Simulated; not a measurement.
Rb: computed property card

Rb:
```cif
data_Rb2
_chemical_formula_sum 'Rb2'
_space_group_name_H-M_alt 'Im-3m'
_space_group_IT_number 229
_space_group_name_Hall '-I 4 2 3'
_cell_length_a 5.57271
_cell_length_b 5.57271
_cell_length_c 5.57271
_cell_angle_alpha 90.000
_cell_angle_beta 90.000
_cell_angle_gamma 90.000
loop_
_atom_site_label
_atom_site_type_symbol
_atom_site_symmetry_multiplicity
_atom_site_Wyckoff_symbol
_atom_site_fract_x
_atom_site_fract_y
_atom_site_fract_z
_atom_site_occupancy
Rb1 Rb 2 a 0.00000 0.00000 0.00000 1
```
(The calculation used a cell of 1 atom; values per cell refer to that cell.)

Space group Im-3m (No. 229), bcc (W type); conventional cell a = b = c = 5.573 Å, α = β = γ = 90.00°.

Method: DFT-PBEsol with PAW potentials. Geometry: relaxed at this level of theory. Other levels are named where they apply.

Cell and energy:

Volume per atom: 86.53 Å³
Density: 1.64 g/cm³

Electronic structure:

- Electronic character = metallic (no gap)
- Density of states at the Fermi level = 0.90 states/eV per atom (mean over ±0.08 eV)

Mechanics:

- Bulk modulus (Birch–Murnaghan fit): 2.9 GPa
- Pressure derivative B′: 3.7
- Elastic constants (relaxed ions, GPa): C11 = 3.2, C12 = 2.7, C44 = 2.1
- Mechanical stability: stable (all eigenvalues of C positive)
- Hill bulk and shear moduli: 2.9 and 0.9 GPa
- Young's modulus: 2.5 GPa
- Poisson's ratio: 0.35
- Debye temperature from the elastic constants: 57.2 K

Measured values beside these (the calculation is for a static lattice, so differences also hold thermal and zero-point effects unless the basis says static lattice):

```tsv
quantity	measured	PBEsol	basis and source
a (Å)	5.576	5.573	static lattice; 0 K; as given in Gábor I. Csonka, John P. Perdew, Adrienn Ruzsinszky et al., Physical Review B (2009), arXiv:0903.4037
B₀ (GPa)	2.9	2.9	static lattice; 0 K; corrected for temperature and zero-point phonon effects; sources disagree; as given in H. Levämäki, M. P. J. Punkkinen, K. Kokko et al., Physical Review B (2014), arXiv:1402.3671
C11 (GPa)	3.4	3.2	temperature not stated; as given in arXiv:1601.06701
C12 (GPa)	2.9	2.7	temperature not stated; as given in arXiv:1601.06701
C44 (GPa)	2.2	2.1	temperature not stated; as given in arXiv:1601.06701
```

The cell was relaxed with PBEsol under the symmetry of its start. As this level gives no gap, shear constants depend on the k-mesh and smearing (Fermi–Dirac, 0.1 eV here). Spin–orbit coupling is left out wherever it is not named.

Potentials: the later of the program's two PAW sets.
